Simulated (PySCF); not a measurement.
# C2H4F2 (1,1-difluoroethane) at wB97M-V/6-311+G(d,p)

What is the vertical ionisation energy of C2H4F2 (1,1-difluoroethane) at wB97M-V/6-311+G**? Input form: a Python script.

The calculation is run with PySCF 2.14.0.

2 further runs of the same task are left out: 2 set aside as unsound or not needed.

**The experiment to reproduce.**

From NIST CCCBDB, for the gas: dipole moment 2.27 D.

The results are compared with them further down.

## (1) Starting point

The species is C2H4F2 (8 atoms), meant as a singlet with charge 0. As SMILES, `CC(F)F`. The coordinates come from a PBE0-D4/def2-TZVP relaxation.

Bond lengths: C1–C2 1.497 Å, C2–F3 1.361 Å, C2–F4 1.361 Å, C1–H5 1.091 Å, C1–H6 1.091 Å, C1–H7 1.090 Å, C2–H8 1.095 Å. Some angles: C1–C2–F3 110.3°, C1–C2–F4 110.3°, F3–C2–F4 107.0°, C1–C2–H8 114.0°, F3–C2–H8 107.5°, F4–C2–H8 107.5°, C2–C1–H5 109.4°, C2–C1–H6 109.9°, C2–C1–H7 109.9°, H5–C1–H6 109.3°.

## (2) The energy at wB97M-V/6-311+G(d,p)

Contents of job.py:

```python
from pyscf import gto, dft

system = gto.M(
    atom='''
C    0.003300   0.777600   0.023300
C   -0.052000  -0.718200  -0.008200
F    0.925500  -1.243400   0.779100
F    0.168200  -1.172100  -1.271900
H    0.981400   1.111900  -0.325400
H   -0.157200   1.132800   1.041800
H   -0.771000   1.190600  -0.624000
H   -1.006100  -1.136400   0.329500
''',
    verbose=4,
    spin=0,
    max_memory=1860,
    charge=0,
    basis='6-311+g**',
)

calc0 = dft.RKS(system, xc='wb97m-v')
calc0.nlcgrids.level = 1
calc0.conv_tol = 1e-10
calc0.grids.level = 5
calc0.kernel()
if not calc0.converged:
    calc0 = calc0.newton().run(calc0.mo_coeff, calc0.mo_occ)

etot = calc0.e_tot
print('E = %.10f Eh' % etot)
```

Command:

```bash
OMP_NUM_THREADS=1 python job.py
```

The log of the run:

```text
PySCF version 2.14.0

[INPUT] num. atoms = 8
[INPUT] num. electrons = 34
[INPUT] charge = 0
[INPUT] spin (= nelec alpha-beta = 2S) = 0
[INPUT] symmetry False subgroup None
[INPUT] Mole.unit = angstrom
[INPUT] Symbol           X                Y                Z      unit          X                Y                Z       unit  Magmom
[INPUT]  1 C      0.003300000000   0.777600000000   0.023300000000 AA    0.006236096211   1.469451034462   0.044030618702 Bohr   0.0
[INPUT]  2 C     -0.052000000000  -0.718200000000  -0.008200000000 AA   -0.098265758477  -1.357201302663  -0.015495754221 Bohr   0.0
[INPUT]  3 F      0.925500000000  -1.243400000000   0.779100000000 AA    1.748941528285  -2.349685463284   1.472285623649 Bohr   0.0
[INPUT]  4 F      0.168200000000  -1.172100000000  -1.271900000000 AA    0.317851934152  -2.214947990603  -2.403542657834 Bohr   0.0
[INPUT]  5 H      0.981400000000   1.111900000000  -0.325400000000 AA    1.854577218648   2.101186477904  -0.614916880933 Bohr   0.0
[INPUT]  6 H     -0.157200000000   1.132800000000   1.041800000000 AA   -0.297064946782   2.140681753907   1.968716676572 Bohr   0.0
[INPUT]  7 H     -0.771000000000   1.190600000000  -0.624000000000 AA   -1.456978842040   2.249907923907  -1.179189101729 Bohr   0.0
[INPUT]  8 H     -1.006100000000  -1.136400000000   0.329500000000 AA   -1.901253453925  -2.147484767956   0.622664758044 Bohr   0.0

nuclear repulsion = 132.71058198312
number of shells = 56
number of NR pGTOs = 172
number of NR cGTOs = 112
basis = 6-311+g**
ecp = {}

******** <class 'pyscf.dft.rks.RKS'> ********
method = RKS
initial guess = minao
damping factor = 0
level_shift factor = 0
DIIS = <class 'pyscf.scf.diis.CDIIS'>
diis_start_cycle = 1
diis_space = 8
diis_damp = 0
SCF conv_tol = 1e-10
SCF conv_tol_grad = None
SCF max_cycles = 50
direct_scf = True
direct_scf_tol = 1e-13
XC library pyscf.dft.libxc version 7.0.0
    S. Lehtola, C. Steigemann, M. J.T. Oliveira, and M. A.L. Marques.,  SoftwareX 7, 1–5 (2018)
XC functionals = wb97m-v
radial grids:
    Treutler-Ahlrichs [JCP 102, 346 (1995); DOI:10.1063/1.469408] (M4) radial grids

becke partition: Becke, JCP 88, 2547 (1988); DOI:10.1063/1.454033
pruning grids: <function nwchem_prune>
grids dens level: 5
symmetrized grids: False
atomic radii adjust function: <function treutler_atomic_radii_adjust>
** Following is NLC and NLC Grids **
NLC functional = wb97m-v
radial grids:
    Treutler-Ahlrichs [JCP 102, 346 (1995); DOI:10.1063/1.469408] (M4) radial grids

becke partition: Becke, JCP 88, 2547 (1988); DOI:10.1063/1.454033
pruning grids: <function nwchem_prune>
grids dens level: 1
symmetrized grids: False
atomic radii adjust function: <function treutler_atomic_radii_adjust>
small_rho_cutoff = 0
Set gradient conv threshold to 1e-05
Initial guess from minao.
tot grids = 267872
tot grids = 30848
init E= -278.70288819752
  HOMO = -0.355896130266135  LUMO = 0.0335117711746774  gap/eV = 10.59633
cycle= 1 E= -278.208815473342  delta_E= 0.494  |g|= 0.729  |ddm|= 2.02
  HOMO = -0.424694441646943  LUMO = 0.0294911970397063  gap/eV = 12.35902
cycle= 2 E= -278.209278854107  delta_E= -0.000463  |g|= 0.817  |ddm|= 0.835
  HOMO = -0.453964511405989  LUMO = 0.0381097121367651  gap/eV = 13.39002
cycle= 3 E= -278.304231200491  delta_E= -0.095  |g|= 0.0467  |ddm|= 0.373
  HOMO = -0.447533238453591  LUMO = 0.0392362369869507  gap/eV = 13.24567
cycle= 4 E= -278.304595659881  delta_E= -0.000364  |g|= 0.018  |ddm|= 0.0401
  HOMO = -0.449460699389103  LUMO = 0.0397618020065663  gap/eV = 13.31242
cycle= 5 E= -278.304665283102  delta_E= -6.96e-05  |g|= 0.00356  |ddm|= 0.0167
  HOMO = -0.449268866017874  LUMO = 0.039720234417265  gap/eV = 13.30607
cycle= 6 E= -278.304669045922  delta_E= -3.76e-06  |g|= 0.000561  |ddm|= 0.00528
  HOMO = -0.449204130821677  LUMO = 0.0397265174126895  gap/eV = 13.30448
cycle= 7 E= -278.304669201446  delta_E= -1.56e-07  |g|= 0.000219  |ddm|= 0.00154
  HOMO = -0.449250007598014  LUMO = 0.0397218757910462  gap/eV = 13.30560
cycle= 8 E= -278.304669215575  delta_E= -1.41e-08  |g|= 4.64e-05  |ddm|= 0.000296
  HOMO = -0.449242062567837  LUMO = 0.0397229108791366  gap/eV = 13.30541
cycle= 9 E= -278.304669216519  delta_E= -9.44e-10  |g|= 7.32e-06  |ddm|= 0.000103
  HOMO = -0.449242305217538  LUMO = 0.0397229129352603  gap/eV = 13.30542
cycle= 10 E= -278.304669216539  delta_E= -1.94e-11  |g|= 4.89e-06  |ddm|= 1.62e-05
  HOMO = -0.449242355599207  LUMO = 0.0397229225545156  gap/eV = 13.30542
Extra cycle  E= -278.304669216539  delta_E= 3.41e-13  |g|= 5.51e-06  |ddm|= 5.94e-06
converged SCF energy = -278.304669216539
E = -278.3046692165 Eh
```

Run time: 1.8 min. Hardware: 1 thread of Arm Neoverse V1, shared host; peak memory 0.65 GiB.

## (3) The doublet cation at the same level

Contents of run.py:

```python
from pyscf import gto, dft

mol = gto.Mole()
mol.atom = '''
C    0.003300   0.777600   0.023300
C   -0.052000  -0.718200  -0.008200
F    0.925500  -1.243400   0.779100
F    0.168200  -1.172100  -1.271900
H    0.981400   1.111900  -0.325400
H   -0.157200   1.132800   1.041800
H   -0.771000   1.190600  -0.624000
H   -1.006100  -1.136400   0.329500
'''
mol.max_memory = 1860
mol.spin = 1
mol.charge = 1
mol.basis = '6-311+g**'
mol.verbose = 3
mol.build()

calc0 = dft.UKS(mol)
calc0.xc = 'wb97m-v'
calc0.conv_tol = 1e-10
calc0.grids.level = 5
calc0.nlcgrids.level = 1
calc0.kernel()
if not calc0.converged:
    calc0 = calc0.newton().run(calc0.mo_coeff, calc0.mo_occ)

energy = calc0.e_tot
print(f'total energy: {energy:.8f} hartree')
```

Command:

```bash
OMP_NUM_THREADS=1 python run.py
```

The log of the run:

```text
converged SCF energy = -277.843031179521  <S^2> = 0.75272443  2S+1 = 2.0027226
total energy: -277.84303118 hartree
```

It took 4.5 min on 1 thread of Arm Neoverse V1, shared host; peak memory 0.67 GiB.

## (4) Summary of results

Level: wB97M-V/6-311+G**.

| quantity | value |
| --- | --- |
| singlet C2H4F2: total energy | -278.30467 Eh |
| singlet C2H4F2: dipole moment | 2.43 D |
| singlet C2H4F2: HOMO energy | -12.22 eV |
| singlet C2H4F2: LUMO energy | 1.08 eV |
| singlet C2H4F2: HOMO–LUMO gap | 13.31 eV |
| doublet cation: total energy | -277.84303 Eh |
| doublet cation: HOMO energy (highest over α and β) | -20.68 eV |
| doublet cation: LUMO energy (lowest over α and β) | -12.93 eV |
| doublet cation: ⟨S²⟩ | 0.753 |
| vertical ionisation energy (to the doublet cation) | 12.562 eV |

The vertical ionisation energy comes to 12.56 eV (290 kcal/mol). The negative HOMO energy of the first species, 12.22 eV, lies 0.34 eV below that difference. At wB97M-V/6-311+G**: Experiment gives 2.27 D for the dipole moment (NIST CCCBDB), so the computed value is 0.16 D (7 %) too high. Mulliken charges (doublet cation) run from -0.36 on C1 to +0.37 on H8; in a basis this large or diffuse they mean little.
